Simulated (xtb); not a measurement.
xtb input (GFN2-xTB):

```bash
xtb mol.xyz --gfn 2 --ohess tight --chrg 0 --uhf 1
```
mol.xyz:
```
13

C     -0.03722254     0.09606543     0.30963931
H      0.03695831     0.09127713     1.39972021
C     -0.03059170     1.52865280    -0.15615400
H     -0.85408659     2.11415615     0.18996165
H      0.89083031     2.13768752     0.19615344
C      1.28715343    -0.64110297    -0.14969211
H      1.28331614    -0.61050794    -1.25529481
H      2.14369931    -0.11710276     0.18437275
H      1.27099012    -1.64635073     0.23141941
C     -1.25187094    -0.64119357    -0.12024571
H     -1.26666448    -0.63099739    -1.27168947
H     -1.25983049    -1.67763246     0.20957982
H     -2.12840992    -0.14548072     0.22437593
```

Output:

```
-----------------------------------------------------------
     |                   =====================                   |
     |                           x T B                           |
     |                   =====================                   |
     |                         S. Grimme                         |
     |          Mulliken Center for Theoretical Chemistry        |
     |                    University of Bonn                     |
      -----------------------------------------------------------

   xtb is free software: you can redistribute it and/or modify it under
   the terms of the GNU Lesser General Public License as published by
   the Free Software Foundation, either version 3 of the License, or
   (at your option) any later version.

   xtb is distributed in the hope that it will be useful,
   but WITHOUT ANY WARRANTY; without even the implied warranty of
   MERCHANTABILITY or FITNESS FOR A PARTICULAR PURPOSE.  See the
   GNU Lesser General Public License for more details.

   Cite this work as:
   * C. Bannwarth, E. Caldeweyher, S. Ehlert, A. Hansen, P. Pracht,
     J. Seibert, S. Spicher, S. Grimme, WIREs Comput. Mol. Sci., 2020, 11,
     e01493. DOI: 10.1002/wcms.1493

   for GFN2-xTB:
   * C. Bannwarth, S. Ehlert and S. Grimme., J. Chem. Theory Comput., 2019,
     15, 1652-1671. DOI: 10.1021/acs.jctc.8b01176
   for GFN1-xTB:
   * S. Grimme, C. Bannwarth, P. Shushkov, J. Chem. Theory Comput., 2017,
     13, 1989-2009. DOI: 10.1021/acs.jctc.7b00118
   for GFN0-xTB:
   * P. Pracht, E. Caldeweyher, S. Ehlert, S. Grimme, ChemRxiv, 2019, preprint.
     DOI: 10.26434/chemrxiv.8326202.v1
   for GFN-FF:
   * S. Spicher and S. Grimme, Angew. Chem. Int. Ed., 2020, 59, 15665-15673.
     DOI: 10.1002/anie.202004239

   for ALPB and GBSA implicit solvation:
   * S. Ehlert, M. Stahn, S. Spicher, S. Grimme, J. Chem. Theory Comput.,
     2021, 17, 4250-4261. DOI: 10.1021/acs.jctc.1c00471

   for ddCOSMO and CPCM-X implicit solvation:
   * M. Stahn, S. Ehlert, S. Grimme, J. Phys. Chem. A,
     2023, XX, XXXX-XXXX. DOI: 10.1021/acs.jpca.3c04382

   for DFT-D4:
   * E. Caldeweyher, C. Bannwarth and S. Grimme, J. Chem. Phys., 2017,
     147, 034112. DOI: 10.1063/1.4993215
   * E. Caldeweyher, S. Ehlert, A. Hansen, H. Neugebauer, S. Spicher,
     C. Bannwarth and S. Grimme, J. Chem. Phys., 2019, 150, 154122.
     DOI: 10.1063/1.5090222
   * E. Caldeweyher, J.-M. Mewes, S. Ehlert and S. Grimme, Phys. Chem. Chem. Phys.
     2020, 22, 8499-8512. DOI: 10.1039/D0CP00502A

   for sTDA-xTB:
   * S. Grimme and C. Bannwarth, J. Chem. Phys., 2016, 145, 054103.
     DOI: 10.1063/1.4959605

   in the mass-spec context:
   * V. Asgeirsson, C. Bauer and S. Grimme, Chem. Sci., 2017, 8, 4879.
[...]

 * 2 distinct bonds (by element types)

   Z      Z             #   av. dist./Å        max./Å        min./Å
   1 H    6 C           9     1.0863151     1.1071564     1.0720031
   6 C    6 C           3     1.5129699     1.5328553     1.4747526

           -------------------------------------------------
          |               Frequency Printout                |
           -------------------------------------------------
 projected vibrational frequencies (cm⁻¹)
eigval :       -0.00    -0.00    -0.00     0.00     0.00     0.00
eigval :      -30.25   198.07   229.23   355.30   373.07   393.99
eigval :      492.43   872.67   901.99   943.91   990.00  1001.53
eigval :     1105.35  1168.95  1206.70  1276.78  1283.32  1394.94
eigval :     1400.66  1417.91  1495.46  1497.53  1504.70  1507.98
eigval :     2754.83  3028.95  3031.61  3033.01  3037.92  3040.43
eigval :     3041.51  3134.60  3176.67
 reduced masses (amu)
   1:  9.09   2:  8.88   3: 10.04   4:  8.57   5:  9.66   6:  9.43   7:  1.20   8:  1.29
   9:  1.60  10:  6.98  11:  7.50  12:  4.50  13:  7.63  14:  8.72  15:  3.49  16:  2.68
  17:  4.62  18:  5.26  19:  5.17  20:  6.34  21:  4.91  22:  6.09  23:  6.67  24:  3.05
  25:  3.11  26:  2.97  27:  1.56  28:  1.61  29:  1.54  30:  1.61  31:  1.70  32:  1.90
  33:  1.88  34:  1.94  35:  1.81  36:  1.33  37:  1.43  38:  1.43  39:  2.14
 IR intensities (km·mol⁻¹)
   1:  0.06   2:  0.11   3:  0.01   4:  0.03   5:  0.02   6:  0.03   7:  0.31   8:  0.01
   9:  0.12  10:  2.43  11:  0.02  12: 26.42  13: 15.19  14:  1.39  15:  0.66  16:  2.79
  17:  0.12  18:  7.72  19:  5.36  20:  3.94  21:  2.97  22:  1.65  23:  2.14  24:  0.24
  25:  1.99  26:  1.13  27:  0.15  28:  1.23  29:  2.23  30:  4.74  31: 45.84  32:  0.64
  33:  4.24  34: 79.70  35: 71.83  36: 15.67  37: 38.07  38: 25.93  39: 43.12
 Raman intensities (Ä⁴*amu⁻¹)
   1:  0.00   2:  0.00   3:  0.00   4:  0.00   5:  0.00   6:  0.00   7:  0.00   8:  0.00
   9:  0.00  10:  0.00  11:  0.00  12:  0.00  13:  0.00  14:  0.00  15:  0.00  16:  0.00
Molecule has no symmetry elements
It seems to be the C1 point group
  17:  0.00  18:  0.00  19:  0.00  20:  0.00  21:  0.00  22:  0.00  23:  0.00  24:  0.00
  25:  0.00  26:  0.00  27:  0.00  28:  0.00  29:  0.00  30:  0.00  31:  0.00  32:  0.00
  33:  0.00  34:  0.00  35:  0.00  36:  0.00  37:  0.00  38:  0.00  39:  0.00
 output can be read by thermo (or use thermo option).
 writing <g98.out> molden fake output.
 recommended (thermochemical) frequency scaling factor: 1.0
           -------------------------------------------------
          |             Thermodynamic Functions             |
           -------------------------------------------------

c1  symmetry found (for desy threshold:  0.10E+00) used in thermo

          ...................................................
          :                      SETUP                      :
          :.................................................:
          :  # frequencies                          32      :
          :  # imaginary freq.                       1      :
          :  linear?                             false      :
          :  only rotor calc.                    false      :
          :  symmetry                               c1      :
          :  rotational number                       1      :
          :  scaling factor                  1.0000000      :
          :  rotor cutoff                   50.0000000 cm⁻¹ :
          :  imag. cutoff                  -20.0000000 cm⁻¹ :
          :.................................................:

    mode    ω/cm⁻¹     T·S(HO)/kcal·mol⁻¹    T·S(FR)/kcal·mol⁻¹   T·S(vib)
   ------------------------------------------------------------------------
       1    198.07    -0.64130 ( 99.60%)    -0.64841 (  0.40%)    -0.64133
       2    229.23    -0.56200 ( 99.77%)    -0.60518 (  0.23%)    -0.56210
   ------------------------------------------------------------------------

   temp. (K)  partition function   enthalpy   heat capacity  entropy
                                   cal/mol     cal/K/mol   cal/K/mol   J/K/mol
 298.15  VIB   4.96                 1679.635     13.349      8.818
         ROT  0.484E+05              888.752      2.981     24.418
         INT  0.240E+06             2568.387     16.330     33.236
         TR   0.418E+27             1481.254      4.968     38.031
         TOT                        4049.6413    21.2977    71.2673   298.1825

       T/K    H(0)-H(T)+PV         H(T)/Eh          T*S/Eh         G(T)/Eh
   ------------------------------------------------------------------------
    298.15    0.645351E-02    0.121027E+00    0.338614E-01    0.871658E-01
   ------------------------------------------------------------------------

         :::::::::::::::::::::::::::::::::::::::::::::::::::::
         ::                  THERMODYNAMIC                  ::
         :::::::::::::::::::::::::::::::::::::::::::::::::::::
         :: total free energy         -12.978461279381 Eh   ::
         ::.................................................::
         :: total energy              -13.065627072857 Eh   ::
         :: zero point energy           0.114573682956 Eh   ::
         :: G(RRHO) w/o ZPVE           -0.027407889480 Eh   ::
         :: G(RRHO) contrib.            0.087165793476 Eh   ::
         :::::::::::::::::::::::::::::::::::::::::::::::::::::
imag cut-off (cm-1) :    5.00
 found            1  significant imaginary frequency
 writing imag mode distorted coords to xtbhess.xyz
 for further optimization.

optimized geometry written to: xtbopt.xyz

           -------------------------------------------------
          | TOTAL ENERGY              -13.065627072857 Eh   |
          | TOTAL ENTHALPY            -12.944599875699 Eh   |
          | TOTAL FREE ENERGY         -12.978461279381 Eh   |
          | GRADIENT NORM               0.000352117769 Eh/α |
          | HOMO-LUMO GAP              10.910757394555 eV   |
           -------------------------------------------------

------------------------------------------------------------------------
------------------------------------------------------------------------
Note: The following floating-point exceptions are signalling: IEEE_UNDERFLOW_FLAG IEEE_DENORMAL
normal termination of xtb
 total:
 SCF:
 ANC optimizer:
 analytical hessian:
```
